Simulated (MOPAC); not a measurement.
A run for MOPAC: PM7 on CH4 (SMILES C).

```
PM7 1SCF PRECISE CHARGE=0 THREADS=1
CH4

C     -0.02521954 1    -0.03456342 1    -0.24427788 1
H      0.30674190 1     0.85721560 1     0.28550750 1
H     -1.10735104 1    -0.00543579 1    -0.37181517 1
H      0.44892211 1    -0.07179702 1    -1.22398833 1
H      0.25411508 1    -0.91839595 1     0.32751309 1
```

Program output:

```
*******************************************************************************
 **                                                                           **
 **                              MOPAC v23.2.5                                **
 **                                                                           **
 *******************************************************************************
 ** MOPAC's Digital Object Identifier: https://doi.org/10.5281/zenodo.6511958 **
 **                                                                           **
 ** Please cite the open-source release paper for use of this MOPAC version:  **
 ** J. E. Moussa and J. J. P. Stewart (2026)                                  **
 ** MOPAC: An open-source semiempirical molecular orbital program             **
 ** J. Open Source Softw., 11(119), 8025, https://doi.org/10.21105/joss.08025 **
 *******************************************************************************

                              PM7 CALCULATION RESULTS

 *******************************************************************************
 *  PM7        - The PM7 Hamiltonian to be used
 *
 *
 *
 *                 CHARGE ON SYSTEM = 0
 *
 *
 *
 *  PRECISE    - TIGHTER CRITERIA TO BE USED
 *  1SCF       - DO 1 SCF AND THEN STOP
 *  THREADS=1  - MULTI-THREADING NOT USED
 *  T=         - A TIME OF 172800.0 SECONDS REQUESTED
 *  DUMP=N     - RESTART FILE WRITTEN EVERY 7200.0 SECONDS REQUESTED
 *******************************************************************************
PM7 1SCF PRECISE CHARGE=0 THREADS=1
 CH4

   ATOM   CHEMICAL          X               Y               Z
  NUMBER   SYMBOL      (ANGSTROMS)     (ANGSTROMS)     (ANGSTROMS)

     1       C         -0.02521954  *  -0.03456342  *  -0.24427788  *
     2       H          0.30674190  *   0.85721560  *   0.28550750  *
     3       H         -1.10735104  *  -0.00543579  *  -0.37181517  *
     4       H          0.44892211  *  -0.07179702  *  -1.22398833  *
     5       H          0.25411508  *  -0.91839595  *   0.32751309  *



          CARTESIAN COORDINATES

    NO.       ATOM           X           Y           Z

     1         C         -0.0252     -0.0346     -0.2443
     2         H          0.3067      0.8572      0.2855
     3         H         -1.1074     -0.0054     -0.3718
     4         H          0.4489     -0.0718     -1.2240
     5         H          0.2541     -0.9184      0.3275

 General Reference for PM7:
 "Optimization of Parameters for Semiempirical Methods VI: More Modifications to the
 NDDO Approximations and Re-optimization of Parameters", J. J. P. Stewart, J. Mol. Mod., 1:32, 19 (2013)
 https://link.springer.com/article/10.1007/s00894-012-1667-x

           Empirical Formula: C H4  =     5 atoms



      MOLECULAR POINT GROUP   :   C1


      RHF CALCULATION, NO. OF DOUBLY OCCUPIED LEVELS = 4


 -------------------------------------------------------------------------------
 PM7 1SCF PRECISE CHARGE=0 THREADS=1
 CH4



     1SCF WAS SPECIFIED, SO BFGS WAS NOT USED
     SCF FIELD WAS ACHIEVED


                              PM7 CALCULATION
                                                       MOPAC v23.2.5 Linux




          FINAL HEAT OF FORMATION =        -14.37859 KCAL/MOL =     -60.16001 KJ/MOL


          COSMO AREA              =         54.86 SQUARE ANGSTROMS
          COSMO VOLUME            =         37.12 CUBIC ANGSTROMS

          IONIZATION POTENTIAL    =         13.684241 EV
          HOMO LUMO ENERGIES (EV) =        -13.684  5.887
          NO. OF FILLED LEVELS    =          4
          MOLECULAR WEIGHT        =         16.0426         POINT GROUP:  C1

          MOLECULAR DIMENSIONS (Angstroms)

            Atom       Atom       Distance
            H     5    H     3     1.78217
            H     2    H     4     1.77814
            H     2    H     5     1.25595


          SCF CALCULATIONS        =          1





   ATOM   CHEMICAL          X               Y               Z
  NUMBER   SYMBOL      (ANGSTROMS)     (ANGSTROMS)     (ANGSTROMS)

     1       C         -0.02521954  *  -0.03456342  *  -0.24427788  *
     2       H          0.30674190  *   0.85721560  *   0.28550750  *
     3       H         -1.10735104  *  -0.00543579  *  -0.37181517  *
     4       H          0.44892211  *  -0.07179702  *  -1.22398833  *
     5       H          0.25411508  *  -0.91839595  *   0.32751309  *

                             CARTESIAN COORDINATES

   1    C       -0.025219540    -0.034563420    -0.244277880
   2    H        0.306741900     0.857215600     0.285507500
   3    H       -1.107351040    -0.005435790    -0.371815170
   4    H        0.448922110    -0.071797020    -1.223988330
   5    H        0.254115080    -0.918395950     0.327513090


           Empirical Formula: C H4  =     5 atoms



      MOLECULAR POINT GROUP   :   C1


                  EIGENVALUES
 -24.92920 -13.72267 -13.69505 -13.68424   5.88744   5.89519   5.90473   7.37752


              NET ATOMIC CHARGES AND DIPOLE CONTRIBUTIONS

  ATOM NO.   TYPE          CHARGE      No. of ELECS.   s-Pop       p-Pop
    1          C          -0.602642        4.6026     1.04693     3.55571
    2          H           0.150673        0.8493     0.84933
    3          H           0.150826        0.8492     0.84917
    4          H           0.150467        0.8495     0.84953
    5          H           0.150676        0.8493     0.84932
 DIPOLE           X         Y         Z       TOTAL
 POINT-CHG.     0.001    -0.000    -0.003     0.003
 HYBRID         0.002    -0.000    -0.003     0.003
 SUM            0.003    -0.000    -0.006     0.007


          ATOMIC ORBITAL ELECTRON POPULATIONS

     Atom    s        px        py        pz
    1  C   1.04693   1.18520   1.18570   1.18480
    2  H   0.84933
    3  H   0.84917
    4  H   0.84953
    5  H   0.84932

 **********************
 *                    *
 * JOB ENDED NORMALLY *
 *                    *
 **********************




 == MOPAC DONE ==
```

The run finished.

Cost: about 0.03 core-seconds (a rough figure).
